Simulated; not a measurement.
# SiH2O (triplet): one geometry, many settings at distance O1–H3 along a hydrogen transfer = 1.339 Å

What do other methods and options give for SiH2O (triplet) at this geometry, and how long do they take?

Program: an electronic-structure code, Gaussian basis. Level of theory: the settings change from run to run. These are calculated values, not measurements.

16 further runs of the same task are left out: 8 for a known fault of the program, 8 that didn't finish.

### 1 The system

The geometry derives from fragments relaxed apart (PBE0/def2-TZVP) and kept rigid, so it is no stationary point. A hydrogen atom is moved between rigid fragments.

4 atoms, charge 0, spin multiplicity 3.

Atoms are counted from 1 here; the program's logs count them from 0.

Bond lengths: O1–H2 0.960 Å.

Geometry (Å):

```xyz
4
H2OSi
O    -1.0384   -0.2316    0.0000
H    -1.2877    0.6949    0.0000
H     0.3006   -0.2316    0.0000
Si    2.0256   -0.2316    0.0000
```

### 2 MRCISD+Q(relaxed)(8,6)/STO-3G

File in.yaml:

```yaml
crystal:
  periodic: [false, false, false]
  atoms:
    - {symbol: O, position_ang: [-1.038423, -0.231644, 0.000000]}
    - {symbol: H, position_ang: [-1.287732, 0.694932, 0.000000]}
    - {symbol: H, position_ang: [0.300577, -0.231644, 0.000000]}
    - {symbol: Si, position_ang: [2.025577, -0.231644, 0.000000]}
basis:
  gaussian: {orbitals: STO-3G}
magnetization: {spin_polarized: false, initial_magnetization: 2}
correlation: {method: fic_mrcisd_q_relaxed, electrons: all, active_space: {window: {electrons: 8, orbitals: 6}}}
```

The run is started by

```sh
> dft run in.yaml --threads 1 --pin off --events-out ev --progress --plain --max-ram 2393MiB
```

What it wrote (excerpt; [...] marks lines left out):

```text
Functional definition: HF
  name "HF"
  cite "Fock, Z. Phys. 61, 126 (1930) doi:10.1007/BF01340294"
  parent pbe
[...]
183 factors; integrals over basis functions are off by at most 3.8e-5 eV
[...]
mean field -9806.33596978 eV, -360.3761999162 hartree, gradient 2.5e-6 eV, S^2 2.000000; 15 other end points of the search recorded, 0 dependent functions left out
reference -9806.33596978 eV, -360.3761999162 hartree; 13, 11 occupied and 3, 5 virtual orbitals, 183 factors
state -9807.62643859 eV, -360.4236237703 hartree
contracted CI cycle   1: correlation 0.00000000 eV, 0.0000000000 hartree, residual 7.86e0 eV
contracted CI cycle   2: correlation -1.09462420 eV, -0.0402266974 hartree, residual 2.75e0 eV
contracted CI cycle   3: correlation -1.20952761 eV, -0.0444493198 hartree, residual 7.55e-1 eV
contracted CI cycle   4: correlation -1.22137971 eV, -0.0448848763 hartree, residual 3.53e-1 eV
contracted CI cycle   5: correlation -1.22369871 eV, -0.0449700982 hartree, residual 1.43e-1 eV
contracted CI cycle   6: correlation -1.22410469 eV, -0.0449850175 hartree, residual 6.85e-2 eV
contracted CI cycle   7: correlation -1.22424344 eV, -0.0449901165 hartree, residual 4.98e-2 eV
contracted CI cycle   8: correlation -1.22429471 eV, -0.0449920007 hartree, residual 2.32e-2 eV
contracted CI cycle   9: correlation -1.22430877 eV, -0.0449925173 hartree, residual 1.25e-2 eV
contracted CI cycle  10: correlation -1.22431314 eV, -0.0449926781 hartree, residual 7.57e-3 eV
[...]
contracted CI cycle  12: correlation -1.22431531 eV, -0.0449927579 hartree, residual 2.09e-3 eV
state -9807.62643859 eV, -360.4236237703 hartree; corrected -9808.89428084 eV, -360.4702161135 hartree
state -9807.11549661 eV, -360.4048469987 hartree
contracted CI cycle   1: correlation -0.00000000 eV, -0.0000000000 hartree, residual 7.73e0 eV
contracted CI cycle   2: correlation -1.54874828 eV, -0.0569154495 hartree, residual 2.73e0 eV
contracted CI cycle   3: correlation -1.67786987 eV, -0.0616605805 hartree, residual 9.19e-1 eV
contracted CI cycle   4: correlation -1.69865193 eV, -0.0624243071 hartree, residual 4.11e-1 eV
contracted CI cycle   5: correlation -1.70216521 eV, -0.0625534178 hartree, residual 1.54e-1 eV
contracted CI cycle   6: correlation -1.70279329 eV, -0.0625764991 hartree, residual 6.42e-2 eV
contracted CI cycle   7: correlation -1.70290468 eV, -0.0625805928 hartree, residual 3.12e-2 eV
contracted CI cycle   8: correlation -1.70293145 eV, -0.0625815766 hartree, residual 1.68e-2 eV
contracted CI cycle   9: correlation -1.70294347 eV, -0.0625820184 hartree, residual 1.26e-2 eV
contracted CI cycle  10: correlation -1.70294774 eV, -0.0625821750 hartree, residual 5.92e-3 eV
contracted CI cycle  11: correlation -1.70294854 eV, -0.0625822044 hartree, residual 2.44e-3 eV
state -9807.11549661 eV, -360.4048469987 hartree; corrected -9808.95083970 eV, -360.4722946134 hartree
state -9807.11549661 eV, -360.4048469987 hartree; corrected -9808.95083970 eV, -360.4722946134 hartree
WARN: the results are in doubt because another end's mean lies 0.511 eV lower, and its corrected mean 0.057 eV higher
Total energy: -9808.95083970 eV, -360.4722946134 hartree
In doubt: another end's mean lies 0.511 eV lower, and its corrected mean 0.057 eV higher
```

Run time: 2.1 s. Hardware: 1 thread of Arm Neoverse V1, shared host.

From the report: 225 determinants; active occupations 2.00, 2.00, 1.97, 1.00, 1.00, 0.03. Mind the lines of doubt at the end of the log.

### 3 CASCI(12,8)/STO-3G

Changes to in.yaml since step 2:

```diff
@@ -10,2 +10,5 @@
 magnetization: {spin_polarized: false, initial_magnetization: 2}
-correlation: {method: fic_mrcisd_q_relaxed, electrons: all, active_space: {window: {electrons: 8, orbitals: 6}}}
+correlation: {active_space: {window: {electrons: 12, orbitals: 8}, fixed_orbitals: true}}
+accuracy: high
+scf: {lower_state_search: light}
+output: {forces: true}
```

The command is unchanged.

What it wrote (excerpt; [...] marks lines left out):

```text
Functional definition: HF
  name "HF"
  cite "Fock, Z. Phys. 61, 126 (1930) doi:10.1007/BF01340294"
  parent pbe
[...]
247 factors; integrals over basis functions are off by at most 4.1e-8 eV
[...]
mean field -9806.33605073 eV, -360.3762028910 hartree, gradient 2.4e-8 eV, S^2 2.000000; 16 other end points of the search recorded, 0 dependent functions left out
reference -9806.33605073 eV, -360.3762028910 hartree; 13, 11 occupied and 3, 5 virtual orbitals, 247 factors
state -9806.71129571 eV, -360.3899928897 hartree
[...]
Total energy: -9806.71129571 eV, -360.3899928897 hartree
Atom 0 at    -1.038423    -0.231644     0.000000 Å, force     0.935178    -3.493038    -0.000000 eV/Å
Atom 1 at    -1.287732     0.694932     0.000000 Å, force    -0.246188     3.118870     0.000000 eV/Å
Atom 2 at     0.300577    -0.231644     0.000000 Å, force     1.538526     0.346087     0.000000 eV/Å
Atom 3 at     2.025577    -0.231644     0.000000 Å, force    -2.227515     0.028081     0.000000 eV/Å
Dipole moment:     0.314095     0.231858    -0.000000 e Å
```

It took 0.48 s on 1 thread of Arm Neoverse V1, shared host.

From the report: 400 determinants; active occupations 2.00, 2.00, 2.00, 2.00, 1.96, 1.00, 1.00, 0.04.

### 4 MRCISD+Q(2,3)/6-31G

File in.yaml:

```yaml
crystal:
  periodic: [false, false, false]
  atoms:
    - {symbol: O, position_ang: [-1.038423, -0.231644, 0.000000]}
    - {symbol: H, position_ang: [-1.287732, 0.694932, 0.000000]}
    - {symbol: H, position_ang: [0.300577, -0.231644, 0.000000]}
    - {symbol: Si, position_ang: [2.025577, -0.231644, 0.000000]}
basis:
  gaussian: {orbitals: 6-31G}
magnetization: {spin_polarized: false, initial_magnetization: 2}
correlation: {method: fic_mrcisd_q, electrons: valence, active_space: {window: {electrons: 2, orbitals: 3}}}
```

The command is unchanged.

What it wrote (excerpt; [...] marks lines left out):

```text
Functional definition: HF
  name "HF"
  cite "Fock, Z. Phys. 61, 126 (1930) doi:10.1007/BF01340294"
  parent pbe
[...]
279 factors; integrals over basis functions are off by at most 3.4e-4 eV
[...]
mean field -9924.80372540 eV, -364.7298096350 hartree, gradient 2.1e-6 eV, S^2 2.000000; 19 other end points of the search recorded, 0 dependent functions left out
reference -9924.80372540 eV, -364.7298096350 hartree; 13, 11 occupied and 13, 15 virtual orbitals, 279 factors
state -9924.80372540 eV, -364.7298096350 hartree
contracted CI cycle   1: correlation 0.00000000 eV, 0.0000000000 hartree, residual 1.91e1 eV
contracted CI cycle   2: correlation -4.35883356 eV, -0.1601841788 hartree, residual 3.64e0 eV
contracted CI cycle   3: correlation -4.61297822 eV, -0.1695238227 hartree, residual 1.05e0 eV
contracted CI cycle   4: correlation -4.63357755 eV, -0.1702808341 hartree, residual 3.26e-1 eV
contracted CI cycle   5: correlation -4.63628777 eV, -0.1703804328 hartree, residual 1.31e-1 eV
contracted CI cycle   6: correlation -4.63670468 eV, -0.1703957541 hartree, residual 5.73e-2 eV
contracted CI cycle   7: correlation -4.63683025 eV, -0.1704003687 hartree, residual 3.36e-2 eV
contracted CI cycle   8: correlation -4.63686146 eV, -0.1704015155 hartree, residual 1.37e-2 eV
contracted CI cycle   9: correlation -4.63686596 eV, -0.1704016811 hartree, residual 4.63e-3 eV
contracted CI cycle  10: correlation -4.63686650 eV, -0.1704017008 hartree, residual 1.74e-3 eV
contracted CI cycle  11: correlation -4.63686657 eV, -0.1704017035 hartree, residual 6.14e-4 eV
state -9924.80372540 eV, -364.7298096350 hartree; corrected -9929.83841487 eV, -364.9148310602 hartree
WARN: 1 active orbitals are nearly empty or full. The corrections depend on them more than the energy does, and are more stable in an active space without them
Total energy: -9929.83841487 eV, -364.9148310602 hartree
```

Run time: 2 s. Hardware: 1 thread of Arm Neoverse V1, shared host.

From the report: 5 determinants; active occupations 1.00, 1.00, 0.00. The report marks this result as in doubt.

### 5 CCSD/6-31++G**

File in.yaml:

```yaml
crystal:
  periodic: [false, false, false]
  atoms:
    - {symbol: O, position_ang: [-1.038423, -0.231644, 0.000000]}
    - {symbol: H, position_ang: [-1.287732, 0.694932, 0.000000]}
    - {symbol: H, position_ang: [0.300577, -0.231644, 0.000000]}
    - {symbol: Si, position_ang: [2.025577, -0.231644, 0.000000]}
basis:
  gaussian: {orbitals: "6-31++G**"}
magnetization: {spin_polarized: true, initial_magnetization: 2}
hamiltonian: {xc: {name: B3LYP}, pseudopotentials: {relativity: none}}
correlation: {method: ccsd, electrons: outside_noble_gas, diis_vectors: 4}
output: {forces: true}
```

The command is unchanged.

What it wrote (excerpt; [...] marks lines left out):

```text
Functional definition: B3LYP
  name "B3LYP"
  cite "Stephens, Devlin, Chabalowski & Frisch, J. Phys. Chem. 98, 11623 (1994) doi:10.1021/j100096a001"
  cite "Becke, Phys. Rev. A 38, 3098 (1988) doi:10.1103/PhysRevA.38.3098"
  cite "Lee, Yang & Parr, Phys. Rev. B 37, 785 (1988) doi:10.1103/PhysRevB.37.785"
  cite "Vosko, Wilk & Nusair, Can. J. Phys. 58, 1200 (1980) doi:10.1139/p80-159"
[...]
472 factors; integrals over basis functions are off by at most 1.2e-3 eV
[...]
mean field -9952.93342429 eV, -365.7635570019 hartree, gradient 2.5e-6 eV, S^2 2.008253; 7 other end points of the search recorded, 0 dependent functions left out
6 core orbitals not correlated: weight in the atoms' cores, before any rotation towards them, 1.000 or more for the frozen orbitals, at most 0.000 for the correlated occupied ones
reference -9925.89475402 eV, -364.7699041972 hartree; 7, 5 occupied and 41, 43 virtual orbitals, 472 factors
second order -7.56374082 eV of doubles, -0.28607319 eV of singles
cycle   1  -7.67624669 eV  change    1.7e-1 eV  update   1.0e-1
[...]
cycle  24  -8.09415505 eV  change   4.9e-10 eV  update   2.3e-8
[...]
the multipliers restart with 30 DIIS vectors
Total energy: -9933.98890907 eV, -365.0673589088 hartree
Atom 0 at    -1.038423    -0.231644     0.000000 Å, force     2.822999    -0.796780    -0.000000 eV/Å
Atom 1 at    -1.287732     0.694932     0.000000 Å, force     0.117690     0.574513     0.000000 eV/Å
Atom 2 at     0.300577    -0.231644     0.000000 Å, force    -3.500367     0.248549     0.000000 eV/Å
Atom 3 at     2.025577    -0.231644     0.000000 Å, force     0.559678    -0.026282    -0.000000 eV/Å
Dipole moment:     0.601268     0.326028     0.000000 e Å
```

Run time: 42 s. Hardware: 1 thread of Arm Neoverse V1, shared host.

From the report: ⟨S²⟩ of the determinant 2.008 (pure triplet: 2.00); correlation -8.0942 eV; T1 0.015; largest double amplitude 0.06. The orbitals are Kohn-Sham ones, so correlation energy and T1 don't compare with those on Hartree-Fock orbitals.

### 6 All runs side by side

 † marks a result that the program doubts.

```csv
level,correlated,functions,energy (eV),time
"MRCISD+Q(relaxed)(8,6)/STO-3G †",all,16,-9808.9508,2.1 s
"CASCI(12,8)/STO-3G",,16,-9806.7113,0.48 s
"MRCISD+Q(2,3)/6-31G †",valence,26,-9929.8384,2 s
CCSD/6-31++G** (on B3LYP orbitals),outside noble gas,54,-9933.9889,42 s
```

### 7 What came out

| quantity | value |
| --- | --- |
| runs | 4 |
| quickest | CASCI(12,8)/STO-3G, 0.48 s |
| slowest | CCSD/6-31++G** (on B3LYP orbitals), 42 s |

In words: Total energies in different bases, with other cores or another treatment of relativity can't be set against each other. CCSD/6-31++G** (on B3LYP orbitals) took 87 times as long as CASCI(12,8)/STO-3G; the jobs differ in more than the method.
